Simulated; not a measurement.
Q: Pd (fcc (Cu type), Fm-3m) is relaxed with plane-wave PAW PBEsol. What lattice parameters of the conventional cell result?

A: a = 3.875 Å.

Measured, for comparison: a (Å) 3.876 [static lattice; 0 K; as given in Daniel Mejia-Rodriguez, S. B. Trickey, Physical review. B. (2018), arXiv:1807.09216] against 3.875. The calculation is for a static lattice.

The cell was relaxed with PBEsol under the symmetry of its start. The run is not spin-polarised.

Potentials: the later of the program's two PAW sets.
